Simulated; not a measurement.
**Question.** C (diamond, space group No. 227) is relaxed with PBE+D3(BJ) (plane waves, PAW). What lattice parameters of the conventional cell result?

**Answer.** a = 3.557 Å.

**Question.** Is it a metal or does it have a gap at this level?

**Answer.** A gap of 4.15 eV, indirect.

Measured, for comparison: gap (eV) 5.48 [0 K or low temperature; as given in arXiv:1206.3780] against 4.15; a (Å) 3.553 [static lattice; 0 K; as given in Daniel Mejia-Rodriguez, S. B. Trickey, Physical review. B. (2018), arXiv:1807.09216] against 3.557. The calculation is for a static lattice.

Space group Fd-3m (diamond). Symmetry was held in the PBE+D3(BJ) relaxation.

Potentials: the later of the program's two PAW sets.
